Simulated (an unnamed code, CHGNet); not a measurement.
## Ladder of methods for the formation enthalpy of rock-salt PbSe

Reference value: -0.518 ± 0.01 eV/atom (measured, 298 K, copied from a table, unchecked, not corrected to a static lattice, sources range from -0.533 to -0.518; as tabulated in Wang et al. (2021), doi:10.1038/s41598-021-94550-5).

| level (code) | value (eV/atom) |
|---|---|
| CHGNet-r²SCAN (CHGNet) | (withheld) |
| LDA (unnamed code) | -0.521 |
| PBE (unnamed code) | -0.564 |
| PBE-D3(BJ) (unnamed code) | -0.560 |
| PBE-D4 (unnamed code) | -0.562 |
| rVV10 (unnamed code) | (withheld) |
| r²SCAN+rVV10 (unnamed code) | -0.668 |
| HSE06 (unnamed code) | (withheld) |
| PBE0 (unnamed code) | -0.631 |

### Question
Some entries are withheld; supply them.

### Answer

- CHGNet-r²SCAN (CHGNet), value (eV/atom): -0.678
- rVV10 (unnamed code), value (eV/atom): -0.574
- HSE06 (unnamed code), value (eV/atom): -0.608

Differences against the reference: CHGNet-r²SCAN -0.160 eV/atom, LDA -0.003 eV/atom, PBE -0.046 eV/atom, PBE-D3(BJ) -0.042 eV/atom, PBE-D4 -0.044 eV/atom, rVV10 -0.056 eV/atom, r²SCAN+rVV10 -0.150 eV/atom, HSE06 -0.090 eV/atom, PBE0 -0.113 eV/atom.

Closest of these to the reference: LDA (-0.003 eV/atom). CHGNet-r²SCAN (-0.160 eV/atom) misses by most. Within 0.1 eV/atom: LDA, PBE, PBE-D3(BJ), PBE-D4, rVV10, HSE06. At that tolerance exact exchange isn't needed here: LDA, PBE, PBE-D3(BJ), PBE-D4 and rVV10 would do, though r²SCAN+rVV10 would not.

The measured value isn't corrected to a static lattice, so vibrations enter the comparison.  Density-functional levels without +SOC have no spin–orbit coupling, which shifts binding energies of heavy elements. HSE06: hybrids on metals are sensitive to the k mesh and can open a false gap. Each level is taken at its own relaxed cell, against fcc Pb and trigonal Se. For dispersion-corrected PBE, the runs warned that an interatomic distance lies near a switch of the dispersion term, which can move the relaxed cell. The unnamed code's density-functional and Hartree–Fock values are scalar-relativistic unless marked +SOC, with PAW data made under PBE.

Machine-learned potentials (CHGNet-r²SCAN) are trained on DFT data, which may include these solids.

Differences are worked out from the printed values.
